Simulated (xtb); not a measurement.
xtb input (GFN2-xTB):

```bash
xtb mol.xyz --gfn 2 --sp --chrg -1 --uhf 1
```
mol.xyz:
```
2

P     -0.00000000    -0.00000000    -0.99121818
P      0.00000000     0.00000000     0.99121818
```

Output:

```
-----------------------------------------------------------
     |                   =====================                   |
     |                           x T B                           |
     |                   =====================                   |
     |                         S. Grimme                         |
     |          Mulliken Center for Theoretical Chemistry        |
     |                    University of Bonn                     |
      -----------------------------------------------------------

   xtb is free software: you can redistribute it and/or modify it under
   the terms of the GNU Lesser General Public License as published by
   the Free Software Foundation, either version 3 of the License, or
   (at your option) any later version.

   xtb is distributed in the hope that it will be useful,
   but WITHOUT ANY WARRANTY; without even the implied warranty of
   MERCHANTABILITY or FITNESS FOR A PARTICULAR PURPOSE.  See the
   GNU Lesser General Public License for more details.

   Cite this work as:
   * C. Bannwarth, E. Caldeweyher, S. Ehlert, A. Hansen, P. Pracht,
     J. Seibert, S. Spicher, S. Grimme, WIREs Comput. Mol. Sci., 2020, 11,
     e01493. DOI: 10.1002/wcms.1493

   for GFN2-xTB:
   * C. Bannwarth, S. Ehlert and S. Grimme., J. Chem. Theory Comput., 2019,
     15, 1652-1671. DOI: 10.1021/acs.jctc.8b01176
   for GFN1-xTB:
   * S. Grimme, C. Bannwarth, P. Shushkov, J. Chem. Theory Comput., 2017,
     13, 1989-2009. DOI: 10.1021/acs.jctc.7b00118
   for GFN0-xTB:
   * P. Pracht, E. Caldeweyher, S. Ehlert, S. Grimme, ChemRxiv, 2019, preprint.
     DOI: 10.26434/chemrxiv.8326202.v1
   for GFN-FF:
   * S. Spicher and S. Grimme, Angew. Chem. Int. Ed., 2020, 59, 15665-15673.
     DOI: 10.1002/anie.202004239

   for ALPB and GBSA implicit solvation:
   * S. Ehlert, M. Stahn, S. Spicher, S. Grimme, J. Chem. Theory Comput.,
     2021, 17, 4250-4261. DOI: 10.1021/acs.jctc.1c00471

   for ddCOSMO and CPCM-X implicit solvation:
   * M. Stahn, S. Ehlert, S. Grimme, J. Phys. Chem. A,
     2023, XX, XXXX-XXXX. DOI: 10.1021/acs.jpca.3c04382

   for DFT-D4:
   * E. Caldeweyher, C. Bannwarth and S. Grimme, J. Chem. Phys., 2017,
     147, 034112. DOI: 10.1063/1.4993215
   * E. Caldeweyher, S. Ehlert, A. Hansen, H. Neugebauer, S. Spicher,
     C. Bannwarth and S. Grimme, J. Chem. Phys., 2019, 150, 154122.
     DOI: 10.1063/1.5090222
   * E. Caldeweyher, J.-M. Mewes, S. Ehlert and S. Grimme, Phys. Chem. Chem. Phys.
     2020, 22, 8499-8512. DOI: 10.1039/D0CP00502A

   for sTDA-xTB:
   * S. Grimme and C. Bannwarth, J. Chem. Phys., 2016, 145, 054103.
     DOI: 10.1063/1.4959605

   in the mass-spec context:
   * V. Asgeirsson, C. Bauer and S. Grimme, Chem. Sci., 2017, 8, 4879.
     DOI: 10.1039/c7sc00601b
   * J. Koopman and S. Grimme, ACS Omega 2019, 4, 12, 15120-15133.
     DOI: 10.1021/acsomega.9b02011

   for metadynamics refer to:
   * S. Grimme, J. Chem. Theory Comput., 2019, 155, 2847-2862
     DOI: 10.1021/acs.jctc.9b00143

   for SPH calculations refer to:
   * S. Spicher and S. Grimme, J. Chem. Theory Comput., 2021, 17, 1701-1714
     DOI: 10.1021/acs.jctc.0c01306

   for ONIOM refer to:
   * C. Plett, A. Katbashev, S. Ehlert, S. Grimme, M. Bursch,
     Phys. Chem. Chem. Phys., 2023, 25, 17860-17868. DOI: 10.1039/D3CP02178E

   for DIPRO refer to:
   * J. Kohn, N. Gildemeister, S. Grimme, D. Fazzi, A. Hansen,
     J. Chem. Phys., 2023, just accepted.

   for PTB refer to:
   * S. Grimme, M. Mueller, A. Hansen, J. Chem. Phys., 2023, 158, 124111.
     DOI: 10.1063/5.0137838

   with help from (in alphabetical order)
   P. Atkinson, C. Bannwarth, F. Bohle, G. Brandenburg, E. Caldeweyher
   M. Checinski, S. Dohm, S. Ehlert, S. Ehrlich, I. Gerasimov, C. Hölzer
   A. Katbashev, J. Kohn, J. Koopman, C. Lavigne, S. Lehtola, F. März, M. Müller,
   F. Musil, H. Neugebauer, J. Pisarek, C. Plett, P. Pracht, F. Pultar,
   J. Seibert, P. Shushkov, S. Spicher, M. Stahn, M. Steiner, T. Strunk,
   J. Stückrath, T. Rose, and J. Unsleber

   ID    Z sym.   atoms
    1   15 P      1, 2

           -------------------------------------------------
          |                Calculation Setup                |
           -------------------------------------------------

           -------------------------------------------------
          |                 G F N 2 - x T B                 |
           -------------------------------------------------

        Reference                      10.1021/acs.jctc.8b01176
      * Hamiltonian:
        H0-scaling (s, p, d)           1.850000    2.230000    2.230000
        zeta-weighting                 0.500000
      * Dispersion:
        s8                             2.700000
        a1                             0.520000
        a2                             5.000000
        s9                             5.000000
      * Repulsion:
        kExp                           1.500000    1.000000
        rExp                           1.000000
      * Coulomb:
        alpha                          2.000000
        third order                    shell-resolved
        anisotropic                    true
        a3                             3.000000
        a5                             4.000000
        cn-shift                       1.200000
        cn-exp                         4.000000
        max-rad                        5.000000

          ...................................................
          :                      SETUP                      :
          :.................................................:
          :  # basis functions                  20          :
          :  # atomic orbitals                  18          :
          :  # shells                            6          :
          :  # electrons                        11          :
          :  max. iterations                   250          :
          :  Hamiltonian                  GFN2-xTB          :
          :  restarted?                      false          :
          :  GBSA solvation                  false          :
          :  PC potential                    false          :
          :  electronic temp.          300.0000000     K    :
          :  accuracy                    1.0000000          :
          :  -> integral cutoff          0.2500000E+02      :
          :  -> integral neglect         0.1000000E-07      :
          :  -> SCF convergence          0.1000000E-05 Eh   :
          :  -> wf. convergence          0.1000000E-03 e    :
          :  Broyden damping             0.4000000          :
          :  net charge                         -1          :
          :  unpaired electrons                  1          :
          ...................................................

 iter      E             dE          RMSdq      gap      omega  full diag
   1     -5.2183111 -0.521831E+01  0.819E+00    0.00       0.0  T
   2     -5.2280483 -0.973717E-02  0.612E+00    0.00       1.0  T
   3     -5.2281551 -0.106813E-03  0.317E+00    0.00       1.0  T
   4     -5.2281831 -0.279804E-04  0.300E-01    0.00       1.0  T
   5     -5.2281828  0.325793E-06  0.116E-01    0.00       1.0  T
   6     -5.2281839 -0.116170E-05  0.411E-04    0.00     172.1  T
   7     -5.2281839 -0.484901E-10  0.446E-05    0.00    1585.9  T
   8     -5.2281839 -0.120792E-12  0.320E-05    0.00    2212.0  T

   *** convergence criteria satisfied after 8 iterations ***

         #    Occupation            Energy/Eh            Energy/eV
      -------------------------------------------------------------
         1        2.0000           -0.4409544             -11.9990
         2        2.0000           -0.3858339             -10.4991
         3        2.0000           -0.1871210              -5.0918
         4        2.0000           -0.1747894              -4.7563
         5        2.0000           -0.1747894              -4.7563
         6        0.5000           -0.0983955              -2.6775 (HOMO)
         7        0.5000           -0.0983955              -2.6775 (LUMO)
         8                          0.0509941               1.3876
         9                          0.1555316               4.2322
        10                          0.1555316               4.2322
        11                          0.1782070               4.8493
       ...                                ...                  ...
        18                          1.3532511              36.8238
      -------------------------------------------------------------
                  HL-Gap            0.0000000 Eh            0.0000 eV
             Fermi-level           -0.1174939 Eh           -3.1972 eV

 SCC (total)                   0 d,  0 h,  0 min,  0.003 sec
 SCC setup                      ...        0 min,  0.000 sec (  5.136%)
 Dispersion                     ...        0 min,  0.000 sec (  1.851%)
 classical contributions        ...        0 min,  0.000 sec (  1.330%)
 integral evaluation            ...        0 min,  0.001 sec ( 18.506%)
 iterations                     ...        0 min,  0.002 sec ( 52.247%)
 molecular gradient             ...        0 min,  0.001 sec ( 14.535%)
 printout                       ...        0 min,  0.000 sec (  5.929%)

         :::::::::::::::::::::::::::::::::::::::::::::::::::::
         ::                     SUMMARY                     ::
         :::::::::::::::::::::::::::::::::::::::::::::::::::::
         :: total energy              -5.202233411529 Eh    ::
         :: gradient norm              0.000119968427 Eh/a0 ::
         :: HOMO-LUMO gap              0.000000000000 eV    ::
         ::.................................................::
         :: SCC energy                -5.228183944429 Eh    ::
         :: -> isotropic ES            0.115620786546 Eh    ::
         :: -> anisotropic ES          0.000930366715 Eh    ::
         :: -> anisotropic XC          0.001690062509 Eh    ::
         :: -> dispersion             -0.001280270826 Eh    ::
         :: repulsion energy           0.025950532900 Eh    ::
         :: add. restraining           0.000000000000 Eh    ::
         :: total charge              -1.000000000000 e     ::
         :::::::::::::::::::::::::::::::::::::::::::::::::::::

           -------------------------------------------------
          |                Property Printout                |
           -------------------------------------------------

    * Orbital Energies and Occupations

         #    Occupation            Energy/Eh            Energy/eV
      -------------------------------------------------------------
         1        2.0000           -0.4409544             -11.9990
         2        2.0000           -0.3858339             -10.4991
         3        2.0000           -0.1871210              -5.0918
         4        2.0000           -0.1747894              -4.7563
         5        2.0000           -0.1747894              -4.7563
         6        0.5000           -0.0983955              -2.6775 (HOMO)
         7        0.5000           -0.0983955              -2.6775 (LUMO)
         8                          0.0509941               1.3876
         9                          0.1555316               4.2322
        10                          0.1555316               4.2322
        11                          0.1782070               4.8493
        12                          0.1782070               4.8493
        13                          0.2103123               5.7229
        14                          0.2103123               5.7229
        15                          0.2963527               8.0642
        16                          0.4088946              11.1266
        17                          0.4088946              11.1266
        18                          1.3532511              36.8238
      -------------------------------------------------------------
                  HL-Gap            0.0000000 Eh            0.0000 eV
Note: The following floating-point exceptions are signalling: IEEE_DENORMAL
normal termination of xtb
             Fermi-level           -0.1174939 Eh           -3.1972 eV

     #   Z          covCN         q      C6AA      α(0)
     1  15 P        0.981    -0.500   215.551    27.287
     2  15 P        0.981    -0.500   215.551    27.287

 Mol. C6AA /au·bohr⁶  :        862.203163
 Mol. C8AA /au·bohr⁸  :      47765.826521
 Mol. α(0) /au        :         54.573057

Wiberg/Mayer (AO) data.
largest (>0.10) Wiberg bond orders for each atom

 ---------------------------------------------------------------------------
     #   Z sym  total        # sym  WBO       # sym  WBO       # sym  WBO
 ---------------------------------------------------------------------------
     1  15 P    2.425 --     2 P    2.425
     2  15 P    2.425 --     1 P    2.425
 ---------------------------------------------------------------------------

Topologies differ in total number of bonds
Writing topology from bond orders to xtbtopo.mol

molecular dipole:
                 x           y           z       tot (Debye)
 q only:        0.000       0.000      -0.000
   full:       -0.000       0.000      -0.000       0.000
molecular quadrupole (traceless):
                xx          xy          yy          xz          yz          zz
 q only:        1.754       0.000       1.754       0.000       0.000      -3.509
  q+dip:        2.445       0.000       2.445       0.000      -0.000      -4.890
   full:        2.990       0.000       2.990       0.000       0.000      -5.979

           -------------------------------------------------
          | TOTAL ENERGY               -5.202233411529 Eh   |
          | GRADIENT NORM               0.000119968427 Eh/α |
          | HOMO-LUMO GAP               0.000000000000 eV   |
           -------------------------------------------------

------------------------------------------------------------------------
------------------------------------------------------------------------
 total:
 SCF:
```
